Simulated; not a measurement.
# CH₄OS: a spread of methods and bases

Aim: run CH₄OS under a spread of inputs, and see what each costs and gives.

Program: an electronic-structure code, Gaussian basis. Level of theory: the settings change from run to run. These are calculated values, not measurements.

**1. The relaxed structure**

The structure was relaxed beforehand with PBE0-D4 in a triple-zeta def2 set.

SMILES `OCS`, 7 atoms, charge 0, spin multiplicity 1.

Atoms are counted from 1 here; the program's logs count them from 0.

Bond lengths: O1–C2 1.405 Å, O1–H4 0.962 Å, C2–S3 1.793 Å, C2–H5 1.097 Å, C2–H6 1.095 Å, S3–H7 1.343 Å. Angles: C2–O1–H4 108.2°, O1–C2–S3 110.6°, O1–C2–H5 112.1°, O1–C2–H6 111.7°, S3–C2–H5 104.5°, S3–C2–H6 109.2°, H5–C2–H6 108.4°, C2–S3–H7 96.4°.

**2. B3LYP5/6-31++G****

This run has multiplicity 3, relativity set to scalar, the search for lower states set to off.

File in.yaml:

```yaml
crystal:
  periodic: [false, false, false]
  atoms:
    - {symbol: O, position_ang: [-0.822197, -0.780751, -0.516506]}
    - {symbol: C, position_ang: [-0.046462, 0.328571, -0.139634]}
    - {symbol: S, position_ang: [1.657366, -0.158308, 0.136166]}
    - {symbol: H, position_ang: [-1.733923, -0.489206, -0.616132]}
    - {symbol: H, position_ang: [0.009435, 1.082797, -0.934231]}
    - {symbol: H, position_ang: [-0.435852, 0.806956, 0.764782]}
    - {symbol: H, position_ang: [1.432833, -0.858057, 1.259854]}
basis:
  gaussian: {orbitals: "6-31++G**"}
magnetization: {spin_polarized: true, initial_magnetization: 2}
hamiltonian: {xc: {name: B3LYP5}, pseudopotentials: {relativity: scalar}}
scf: {lower_state_search: off}
```

Started as:

```sh
> dft run in.yaml --threads 2 --pin off --events-out ev --progress --plain --max-ram 4352MiB
```

The program printed:

```text
Functional definition: B3LYP5
  name "B3LYP5"
  cite "Stephens, Devlin, Chabalowski & Frisch, J. Phys. Chem. 98, 11623 (1994) doi:10.1021/j100096a001"
  cite "Becke, Phys. Rev. A 38, 3098 (1988) doi:10.1103/PhysRevA.38.3098"
  cite "Lee, Yang & Parr, Phys. Rev. B 37, 785 (1988) doi:10.1103/PhysRevB.37.785"
  cite "Vosko, Wilk & Nusair, Can. J. Phys. 58, 1200 (1980) doi:10.1139/p80-159"
  parameter a0 = 0.2
  parameter ax = 0.72
  parameter ac = 0.81
  exchange = (1 - a0 - ax)*slater_x + ax*b88_x + a0*exact_x
  correlation = (1 - ac)*vwn5_c + ac*lyp_c
these checks for a lower state are left out or cut short: stability, starts, cluster_reference, orbital_swaps, neighbouring_geometries, increment
866 factors; their error is unknown
mean field evaluation 1: about -13996.1244 eV, gradient 4.1e1 eV
mean field evaluation 2: about -13966.4899 eV, gradient 8.6e1 eV
mean field evaluation 4: about -14003.4231 eV, gradient 5.8e0 eV
mean field evaluation 8: about -14003.6723 eV, gradient 1.8e-1 eV
mean field evaluation 16: about -14003.7255 eV, gradient 2.3e-3 eV
mean field -14003.72553425 eV, -514.6274213175 hartree, gradient 7.5e-6 eV, S^2 2.003853; 0 other end points of the search recorded, 0 dependent functions left out
reference -14003.72576715 eV, -514.6274298765 hartree; 18, 16 occupied and 67, 69 virtual orbitals, 866 factors
Total energy: -14003.72576715 eV, -514.6274298765 hartree
Relativity: scalar
Checks for a lower state left out: stability, starts, cluster_reference, orbital_swaps, neighbouring_geometries, increment
```

Run time: 0.95 s. Hardware: 2 threads of Intel Xeon Platinum 8488C, shared host.

⟨S²⟩ 2.004.

**3. r2SCAN0/aug-pcseg-2**

Options: the search for lower states set to off.

Changes to in.yaml since step 2:

```diff
@@ -11,5 +11,5 @@
 basis:
-  gaussian: {orbitals: "6-31++G**"}
-magnetization: {spin_polarized: true, initial_magnetization: 2}
-hamiltonian: {xc: {name: B3LYP5}, pseudopotentials: {relativity: scalar}}
+  gaussian: {orbitals: aug-pcseg-2}
+hamiltonian: {xc: {name: r2SCAN0}}
 scf: {lower_state_search: off}
+output: {forces: true}
```

Same command.

The program printed (excerpt; [...] marks lines left out):

```text
Functional definition: r2SCAN0
  name "r2SCAN0"
  cite "Bursch, Neugebauer, Ehlert & Grimme, J. Chem. Phys. 156, 134105 (2022) doi:10.1063/5.0086040"
  cite "Furness, Kaplan, Ning, Perdew & Sun, J. Phys. Chem. Lett. 11, 8208 (2020) doi:10.1021/acs.jpclett.0c02405"
  cite "Furness, Kaplan, Ning, Perdew & Sun, J. Phys. Chem. Lett. 11, 9248 (2020) doi:10.1021/acs.jpclett.0c03077"
  parent r2scan
[...]
978 factors; their error is unknown
[...]
mean field -13983.08749076 eV, -513.8689872083 hartree, gradient 6.8e-6 eV, S^2 0.000000; 0 other end points of the search recorded, 0 dependent functions left out
[...]
reference -13983.08750872 eV, -513.8689878682 hartree; 17, 17 occupied and 217, 217 virtual orbitals, 978 factors
Total energy: -13983.08750872 eV, -513.8689878682 hartree
Atom 0 at    -0.822197    -0.780751    -0.516506 Å, force    -0.289111     0.246134     0.002028 eV/Å
Atom 1 at    -0.046462     0.328571    -0.139634 Å, force    -0.046990     0.175212    -0.001124 eV/Å
Atom 2 at     1.657366    -0.158308     0.136166 Å, force    -0.077915    -0.087677     0.126911 eV/Å
Atom 3 at    -1.733923    -0.489206    -0.616132 Å, force     0.355640    -0.129289     0.034795 eV/Å
Atom 4 at     0.009435     1.082797    -0.934231 Å, force    -0.034411    -0.167210     0.146834 eV/Å
Atom 5 at    -0.435852     0.806956     0.764782 Å, force     0.062669    -0.119116    -0.180760 eV/Å
Atom 6 at     1.432833    -0.858057     1.259854 Å, force     0.030118     0.081946    -0.128683 eV/Å
Dipole moment:    -0.415385     0.275608     0.129709 e Å
Checks for a lower state left out: stability, starts, cluster_reference, orbital_swaps, neighbouring_geometries, increment
```

Run time: 3.7 s. Hardware: 2 threads of Intel Xeon Platinum 8488C, shared host; peak memory 0.53 GiB.

Largest force 0.380 eV/Å, dipole 2.47 D.

**4. PBE-QIDH/cc-pVDZ**

Changes to in.yaml since step 3:

```diff
@@ -11,5 +11,4 @@
 basis:
-  gaussian: {orbitals: aug-pcseg-2}
-hamiltonian: {xc: {name: r2SCAN0}}
-scf: {lower_state_search: off}
+  gaussian: {orbitals: cc-pVDZ}
+hamiltonian: {xc: {name: PBE-QIDH}}
 output: {forces: true}
```

The command is unchanged.

The program printed (excerpt; [...] marks lines left out):

```text
Functional definition: PBE-QIDH
  name "PBE-QIDH"
  cite "Brémond, Sancho-García, Pérez-Jiménez & Adamo, J. Chem. Phys. 141, 031101 (2014) doi:10.1063/1.4890314"
  cite "Perdew, Burke & Ernzerhof, Phys. Rev. Lett. 77, 3865 (1996) doi:10.1103/PhysRevLett.77.3865"
[...]
626 factors; integrals over basis functions are off by at most 1.3e-3 eV
[...]
mean field -13968.32333492 eV, -513.3264144886 hartree, gradient 2.8e-6 eV, S^2 0.000000; 0 other end points of the search recorded, 0 dependent functions left out
7 core orbitals not correlated: weight in the atoms' cores, before any rotation towards them, 1.000 or more for the frozen orbitals, at most 0.000 for the correlated occupied ones
reference -13968.32334308 eV, -513.3264147887 hartree; 10, 10 occupied and 49, 49 virtual orbitals, 626 factors
second order -14.32751226 eV of doubles, -0.00000000 eV of singles
[...]
Total energy: -13973.09918050 eV, -513.5019235767 hartree
Atom 0 at    -0.822197    -0.780751    -0.516506 Å, force     0.110528    -0.012417     0.036977 eV/Å
Atom 1 at    -0.046462     0.328571    -0.139634 Å, force    -0.333788    -0.242513    -0.135407 eV/Å
Atom 2 at     1.657366    -0.158308     0.136166 Å, force     0.157147     0.003265    -0.043366 eV/Å
Atom 3 at    -1.733923    -0.489206    -0.616132 Å, force     0.118771     0.091126     0.043514 eV/Å
Atom 4 at     0.009435     1.082797    -0.934231 Å, force     0.018902     0.118363    -0.087415 eV/Å
Atom 5 at    -0.435852     0.806956     0.764782 Å, force    -0.039946     0.103828     0.130632 eV/Å
Atom 6 at     1.432833    -0.858057     1.259854 Å, force    -0.031613    -0.061652     0.055064 eV/Å
Dipole moment:    -0.425632     0.266226     0.159490 e Å
```

It took 1.7 s on 2 threads of Intel Xeon Platinum 8488C, shared host.

Largest force 0.434 eV/Å, dipole 2.53 D.

**5. CCSD/def2-TZVPD**

Set apart from the defaults: relativity set to scalar, correlated electrons set to outside_noble_gas.

Changes to in.yaml since step 4:

```diff
@@ -11,4 +11,4 @@
 basis:
-  gaussian: {orbitals: cc-pVDZ}
-hamiltonian: {xc: {name: PBE-QIDH}}
-output: {forces: true}
+  gaussian: {orbitals: def2-TZVPD}
+hamiltonian: {xc: {name: HF}, pseudopotentials: {relativity: scalar}}
+correlation: {method: ccsd, electrons: outside_noble_gas}
```

Launched as before.

The program printed (excerpt; [...] marks lines left out):

```text
Functional definition: HF
  name "HF"
  cite "Fock, Z. Phys. 61, 126 (1930) doi:10.1007/BF01340294"
  parent pbe
[...]
1073 factors; integrals over basis functions are off by at most 8.2e-4 eV
[...]
mean field -13977.46049618 eV, -513.6621989717 hartree, gradient 2.9e-6 eV, S^2 0.000000; 0 other end points of the search recorded, 0 dependent functions left out
7 core orbitals not correlated: weight in the atoms' cores, before any rotation towards them, 1.000 or more for the frozen orbitals, at most 0.000 for the correlated occupied ones
reference -13977.46049618 eV, -513.6621989717 hartree; 10, 10 occupied and 142, 142 virtual orbitals, 1073 factors
second order -15.94806175 eV of doubles, -0.00000000 eV of singles
cycle   1  -16.36922770 eV  change   -4.2e-1 eV  update   8.4e-2
[...]
cycle   9  -16.84338671 eV  change   -1.1e-5 eV  update   1.6e-5
Total energy: -13994.30388289 eV, -514.2811820164 hartree
Relativity: scalar
```

Run time: 7.5 s. Hardware: 2 threads of Intel Xeon Platinum 8488C, shared host; peak memory 1.2 GiB.

T1 0.011.

**6. wB97/aug-pcseg-2**

Changes to in.yaml since step 5:

```diff
@@ -11,4 +11,3 @@
 basis:
-  gaussian: {orbitals: def2-TZVPD}
-hamiltonian: {xc: {name: HF}, pseudopotentials: {relativity: scalar}}
-correlation: {method: ccsd, electrons: outside_noble_gas}
+  gaussian: {orbitals: aug-pcseg-2}
+hamiltonian: {xc: {name: wB97}}
```

The command is unchanged.

The program printed (excerpt; [...] marks lines left out):

```text
Functional definition: wB97
  name "wB97"
  cite "Chai & Head-Gordon, J. Chem. Phys. 128, 084106 (2008) doi:10.1063/1.2834918"
  cite "Becke, J. Chem. Phys. 107, 8554 (1997) doi:10.1063/1.475007"
[...]
  # The coefficients of nought are those of the uniform gas.
[...]
      + integral(e_c_pw_opposite_spin*poly(b97_u_opposite, 1, cos1, cos2, cos3, cos4))
973 factors; their error is unknown
535 factors; integrals over basis functions are off by at most 4.0e-5 eV
[...]
mean field -13985.49726716 eV, -513.9575448576 hartree, gradient 3.5e-5 eV, S^2 0.000000; 0 other end points of the search recorded, 0 dependent functions left out
reference -13985.49725016 eV, -513.9575442330 hartree; 17, 17 occupied and 217, 217 virtual orbitals, 973 factors
Total energy: -13985.49725016 eV, -513.9575442330 hartree
```

Run time: 4.8 s. Hardware: 2 threads of Intel Xeon Platinum 8488C, shared host; peak memory 0.47 GiB.

**7. CAM-B3LYP/ANO-RCC-VTZP**

Set apart from the defaults: multiplicity 3, D4 dispersion.

Changes to in.yaml since step 6:

```diff
@@ -11,3 +11,5 @@
 basis:
-  gaussian: {orbitals: aug-pcseg-2}
-hamiltonian: {xc: {name: wB97}}
+  gaussian: {orbitals: ANO-RCC-VTZP}
+magnetization: {spin_polarized: true, initial_magnetization: 2}
+hamiltonian: {xc: {name: CAM-B3LYP}, dispersion: d4}
+output: {forces: true}
```

The command is unchanged.

The program printed (excerpt; [...] marks lines left out):

```text
Functional definition: CAM-B3LYP
  name "CAM-B3LYP"
  cite "Yanai, Tew & Handy, Chem. Phys. Lett. 393, 51 (2004) doi:10.1016/j.cplett.2004.06.011"
  cite "Iikura, Tsuneda, Yanai & Hirao, J. Chem. Phys. 115, 3540 (2001) doi:10.1063/1.1383587"
  cite "Becke, Phys. Rev. A 38, 3098 (1988) doi:10.1103/PhysRevA.38.3098"
  cite "Lee, Yang & Parr, Phys. Rev. B 37, 785 (1988) doi:10.1103/PhysRevB.37.785"
  cite "Vosko, Wilk & Nusair, Can. J. Phys. 58, 1200 (1980) doi:10.1139/p80-159"
[...]
  # Exact exchange under (alpha + beta erf(omega r))/r, Becke's under what is left of 1/r.
[...]
1009 factors; their error is unknown
302 factors; integrals over basis functions are off by at most 2.7e-5 eV
[...]
mean field -14011.61768168 eV, -514.9174523860 hartree, gradient 4.1e-5 eV, S^2 2.006218; 2 other end points of the search recorded, 0 dependent functions left out
[...]
reference -14011.61780169 eV, -514.9174567964 hartree; 18, 16 occupied and 132, 134 virtual orbitals, 1009 factors
Total energy: -14011.69860564 eV, -514.9204262869 hartree
Relativity: scalar
Atom 0 at    -0.822197    -0.780751    -0.516506 Å, force     0.036585    -0.029879     0.018472 eV/Å
Atom 1 at    -0.046462     0.328571    -0.139634 Å, force    -1.681451     0.304966    -0.098946 eV/Å
Atom 2 at     1.657366    -0.158308     0.136166 Å, force     3.127303     1.300093    -2.900652 eV/Å
Atom 3 at    -1.733923    -0.489206    -0.616132 Å, force     0.121007    -0.132308     0.053415 eV/Å
Atom 4 at     0.009435     1.082797    -0.934231 Å, force     0.134008    -0.231756     0.130543 eV/Å
Atom 5 at    -0.435852     0.806956     0.764782 Å, force     0.051641     0.037685     0.466098 eV/Å
Atom 6 at     1.432833    -0.858057     1.259854 Å, force    -1.789093    -1.248801     2.331071 eV/Å
Dipole moment:    -0.239787     0.236172    -0.099560 e Å
```

Run time: 8.5 s. Hardware: 2 threads of Intel Xeon Platinum 8488C, shared host; peak memory 0.49 GiB.

Largest force 4.459 eV/Å, dipole 1.69 D, ⟨S²⟩ 2.006.

**8. revPBE/cc-pVTZ**

This run has a point charge of -1.00 e beside it.

Changes to in.yaml since step 7:

```diff
@@ -11,5 +11,3 @@
 basis:
-  gaussian: {orbitals: ANO-RCC-VTZP}
-magnetization: {spin_polarized: true, initial_magnetization: 2}
-hamiltonian: {xc: {name: CAM-B3LYP}, dispersion: d4}
-output: {forces: true}
+  gaussian: {orbitals: cc-pVTZ, point_charges: [{charge: -1.00, position_ang: [6.188, -0.831, -0.543]}]}
+hamiltonian: {xc: {name: revPBE}}
```

Same command.

The program printed:

```text
Functional definition: revPBE
  name "revPBE"
  cite "Zhang & Yang, Phys. Rev. Lett. 80, 890 (1998) doi:10.1103/PhysRevLett.80.890"
  cite "Perdew, Burke & Ernzerhof, Phys. Rev. Lett. 77, 3865 (1996) doi:10.1103/PhysRevLett.77.3865"
  parameter kappa = 1.245
  parameter beta = 0.06672455060314922
  exchange = pbe_x(kappa = kappa, mu = beta*pi^2/3)
  correlation = pbe_c(beta = beta)
839 factors; their error is unknown
mean field evaluation 1: about -13976.2401 eV, gradient 5.8e1 eV
mean field evaluation 2: about -13954.9751 eV, gradient 1.1e2 eV
mean field evaluation 4: about -13982.7435 eV, gradient 9.0e0 eV
mean field evaluation 8: about -13982.8696 eV, gradient 3.1e-1 eV
mean field evaluation 16: about -13982.8697 eV, gradient 8.3e-5 eV
mean field -13982.86966995 eV, -513.8609824411 hartree, gradient 8.3e-5 eV, S^2 0.000000; 0 other end points of the search recorded, 0 dependent functions left out
reference -13982.86971164 eV, -513.8609839734 hartree; 17, 17 occupied and 133, 133 virtual orbitals, 839 factors
Total energy: -13982.86971164 eV, -513.8609839734 hartree
```

It took 0.85 s on 2 threads of Intel Xeon Platinum 8488C, shared host.

**9. PBE0-DH/x2c-TZVPPall**

Set apart from the defaults: charge +1, multiplicity 2, atoms shaken by 0.08 Å, finite nuclei, a point charge of -1.00 e beside it.

File in.yaml:

```yaml
crystal:
  periodic: [false, false, false]
  atoms:
    - {symbol: O, position_ang: [-0.784656, -0.742169, -0.577166]}
    - {symbol: C, position_ang: [-0.038672, 0.314518, -0.098417]}
    - {symbol: S, position_ang: [1.649507, -0.080918, 0.184350]}
    - {symbol: H, position_ang: [-1.758110, -0.657693, -0.627138]}
    - {symbol: H, position_ang: [0.014399, 1.150859, -0.958649]}
    - {symbol: H, position_ang: [-0.547123, 0.875928, 0.742018]}
    - {symbol: H, position_ang: [1.368544, -0.763601, 1.300300]}
basis:
  gaussian: {orbitals: x2c-TZVPPall, nuclear_model: gaussian, point_charges: [{charge: -1.00, position_ang: [6.270, 0.209, -0.791]}]}
total_charge: 1
magnetization: {spin_polarized: true, initial_magnetization: 1}
hamiltonian: {xc: {name: PBE0-DH}}
```

Launched as before.

The program printed (excerpt; [...] marks lines left out):

```text
Functional definition: PBE0-DH
  name "PBE0-DH"
  cite "Brémond & Adamo, J. Chem. Phys. 135, 024106 (2011) doi:10.1063/1.3604569"
  cite "Perdew, Burke & Ernzerhof, Phys. Rev. Lett. 77, 3865 (1996) doi:10.1103/PhysRevLett.77.3865"
[...]
962 factors; integrals over basis functions are off by at most 7.2e-4 eV
[...]
mean field -13999.89621002 eV, -514.4866962478 hartree, gradient 7.2e-6 eV, S^2 0.758848; 2 other end points of the search recorded, 0 dependent functions left out
7 core orbitals not correlated: weight in the atoms' cores, before any rotation towards them, 1.000 or more for the frozen orbitals, at most 0.000 for the correlated occupied ones
reference -13999.89622522 eV, -514.4866968064 hartree; 10, 9 occupied and 143, 144 virtual orbitals, 962 factors
second order -18.50607072 eV of doubles, -0.00000000 eV of singles
Total energy: -14002.20948406 eV, -514.5717075008 hartree
Relativity: scalar
```

Run time: 5 s. Hardware: 2 threads of Intel Xeon Platinum 8488C, shared host; peak memory 0.42 GiB.

⟨S²⟩ 0.759.

**10. B97/def2-mTZVPP**

Set apart from the defaults: multiplicity 3, restricted open-shell orbitals.

File in.yaml:

```yaml
crystal:
  periodic: [false, false, false]
  atoms:
    - {symbol: O, position_ang: [-0.822197, -0.780751, -0.516506]}
    - {symbol: C, position_ang: [-0.046462, 0.328571, -0.139634]}
    - {symbol: S, position_ang: [1.657366, -0.158308, 0.136166]}
    - {symbol: H, position_ang: [-1.733923, -0.489206, -0.616132]}
    - {symbol: H, position_ang: [0.009435, 1.082797, -0.934231]}
    - {symbol: H, position_ang: [-0.435852, 0.806956, 0.764782]}
    - {symbol: H, position_ang: [1.432833, -0.858057, 1.259854]}
basis:
  gaussian: {orbitals: def2-mTZVPP}
magnetization: {spin_polarized: false, initial_magnetization: 2}
hamiltonian: {xc: {name: B97}}
output: {forces: true}
```

The command is unchanged.

The program printed (excerpt; [...] marks lines left out):

```text
Functional definition: B97
  name "B97"
  cite "Becke, J. Chem. Phys. 107, 8554 (1997) doi:10.1063/1.475007"
[...]
      + integral(e_c_pw_opposite_spin*poly(b97_u_opposite, cos0, cos1, cos2))
827 factors; integrals over basis functions are off by at most 9.5e-4 eV
[...]
mean field -13977.31533300 eV, -513.6568643231 hartree, gradient 2.3e-5 eV, S^2 2.000000; 3 other end points of the search recorded, 0 dependent functions left out
[...]
reference -13977.31535560 eV, -513.6568651537 hartree; 18, 16 occupied and 72, 74 virtual orbitals, 827 factors
Total energy: -13977.31535560 eV, -513.6568651537 hartree
Atom 0 at    -0.822197    -0.780751    -0.516506 Å, force    -0.275493    -0.453144    -0.069079 eV/Å
Atom 1 at    -0.046462     0.328571    -0.139634 Å, force    -3.196322     0.734977     0.065457 eV/Å
Atom 2 at     1.657366    -0.158308     0.136166 Å, force     5.695670     0.906414    -2.746821 eV/Å
Atom 3 at    -1.733923    -0.489206    -0.616132 Å, force    -0.045040    -0.096376     0.021437 eV/Å
Atom 4 at     0.009435     1.082797    -0.934231 Å, force     0.123216    -0.050824    -0.043486 eV/Å
Atom 5 at    -0.435852     0.806956     0.764782 Å, force    -0.164905     0.212077     0.523355 eV/Å
Atom 6 at     1.432833    -0.858057     1.259854 Å, force    -2.137126    -1.253125     2.249137 eV/Å
Dipole moment:    -0.389394     0.261110     0.085546 e Å
```

Run time: 4.4 s. Hardware: 2 threads of Intel Xeon Platinum 8488C, shared host; peak memory 0.29 GiB.

Largest force 6.388 eV/Å, dipole 2.29 D.

**11. The runs in one table**

| level | charge | multiplicity | geometry | functions | energy (eV) | time |
| --- | --- | --- | --- | --- | --- | --- |
| B3LYP5/6-31++G** | 0 | 3 | relaxed | 85 | -14003.726 | 0.95 s |
| r2SCAN0/aug-pcseg-2 | 0 | 1 | relaxed | 234 | -13983.088 | 3.7 s |
| PBE-QIDH/cc-pVDZ | 0 | 1 | relaxed | 66 | -13973.099 | 1.7 s |
| CCSD/def2-TZVPD | 0 | 1 | relaxed | 159 | -13994.304 | 7.5 s |
| wB97/aug-pcseg-2 | 0 | 1 | relaxed | 234 | -13985.497 | 4.8 s |
| CAM-B3LYP/ANO-RCC-VTZP | 0 | 3 | relaxed | 150 | -14011.699 | 8.5 s |
| revPBE/cc-pVTZ | 0 | 1 | relaxed, point charge | 150 | -13982.870 | 0.85 s |
| PBE0-DH/x2c-TZVPPall | 1 | 2 | shaken, point charge | 160 | -14002.209 | 5 s |
| B97/def2-mTZVPP | 0 | 3 | relaxed | 90 | -13977.315 | 4.4 s |

**12. Summary of results**

| quantity | value |
| --- | --- |
| runs | 9 |
| quickest | revPBE/cc-pVTZ, 0.85 s |
| slowest | CAM-B3LYP/ANO-RCC-VTZP, 8.5 s |
| spread of total energies, same state and geometry | 21.2 eV |
| dipole, same state and geometry | 2.47 to 2.53 D |

In words: CAM-B3LYP/ANO-RCC-VTZP took 10 times as long as revPBE/cc-pVTZ. The jobs differ in tasks and options as well as level. The totals spread over 21 eV; they can't be compared across methods or bases. Some of these runs are scalar-relativistic and others not, which shifts the totals of all-electron atoms past neon by eV; core potentials, where a basis has them, take the core out of the total altogether. At the PBE0-D4/def2-TZVP geometry and in the same state, runs without warnings or point charges leave forces up to 0.43 eV/Å (PBE-QIDH/cc-pVDZ).
